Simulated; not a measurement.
Si2Mo (MoSi2 or CaC2 type): measured values beside static-lattice DFT from the program (plane waves, PAW), each functional on its own relaxed cell.

Basis and source of the measured values:
- a, c: temperature not stated; as given in Orest Pavlosiuk, Przemysław Wojciech Swatek, Jian-Ping Wang et al., Physical review. B. (2022), arXiv:2202.05362
- ΔH_f: room temperature; 298 K; as given in Amanda Wang, Ryan Kingsbury, Matthew McDermott et al., Scientific Reports (2021), doi:10.1038/s41598-021-94550-5

```csv
quantity,measured,LDA,PBEsol,r²SCAN
a (Å),3.205,3.174,___,3.202
c (Å),7.845,7.777,___,7.819
ΔH_f (eV/atom),-0.50,-0.59,___,-0.47
```

Task: Fill in the missing entries.

Result: 
- a (Å), PBEsol: 3.190
- c (Å), PBEsol: 7.821
- ΔH_f (eV/atom), PBEsol: -0.60

Where the basis is not the static lattice, differences also hold thermal and zero-point effects, which the calculations leave out.

All cells were relaxed under the symmetry of their starts (and spin orders); stability against distortions was not tested throughout. Rows with no word on spin ran without spin polarisation. Scalar-relativistic: spin–orbit coupling is off unless named, which matters more the heavier the elements.

Potentials: the later of the program's two PAW sets.

The program is a plane-wave DFT code.

Formation energies count from the lowest solids of the elements computed at the same level, not from gases.
